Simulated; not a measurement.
**SrTl$_{2}$ (P6_3/mmc)**

Method: DFT PBEsol, scalar-relativistic, plane waves, PAW.

Plane waves to 420 eV, a k mesh through Γ of 12×12×6 on the computed 6-atom cell and Gaussian smearing (0.10 eV); no spin polarisation.

The structure is relaxed at this level of theory with its symmetry kept. Whether it is the stable form of this composition wasn't checked.

```cif
data_structure
_symmetry_space_group_name_H-M 'P 1'
_symmetry_Int_Tables_number 1
_cell_length_a 5.0979
_cell_length_b 5.0979
_cell_length_c 8.1234
_cell_angle_alpha 90.000
_cell_angle_beta 90.000
_cell_angle_gamma 120.000
_cell_volume 182.83
loop_
_atom_site_label
_atom_site_type_symbol
_atom_site_fract_x
_atom_site_fract_y
_atom_site_fract_z
_atom_site_occupancy
Sr1 Sr 0.00000 0.00000 0.25000 1
Sr2 Sr 0.00000 0.00000 0.75000 1
Tl1 Tl 0.33333 0.66667 0.45230 1
Tl2 Tl 0.66667 0.33333 0.95230 1
Tl3 Tl 0.33333 0.66667 0.04770 1
Tl4 Tl 0.66667 0.33333 0.54770 1
```

| Quantity | Value |
| --- | --- |
| Space group | P6_3/mmc (No. 194) |
| Volume per atom | 30.47 Å³ |
| Formation energy from the elements' standard states (uncorrected) | -0.404 eV/atom |
| Kohn–Sham band gap | none (metal) |
| Density of states at the Fermi level | 1.26 states/eV per cell |
| Löwdin character within 0.5 eV of the Fermi level | Tl 6p 62 %, Tl 6s 17 %, unprojected 15 % |
| Bulk modulus | 33 GPa |
| Its pressure derivative | 4.8 |
| Bader charges (e) | Sr (2 in the cell) 1.26, Tl (4 in the cell) -0.63 |

Spin-orbit coupling is left out, which matters for the bands of heavy elements.

Time and hardware: 11 of the runs behind this took 1.1 s to 3.6 min of wall time each (median 97 s), on 1 to 4 threads of AMD EPYC 7R32 (Zen 2) or AMD EPYC 7R43 (Zen 3), where recorded. Of these: PBEsol cell relaxation, 97 s on one thread; PBEsol fixed-volume relaxation (7 runs), 85 s to 2 min each on one thread; PBEsol single point, 3.6 min on one thread. The times give a sense of scale, and aren't a controlled comparison. Some hosts were shared, and the program was a development build.
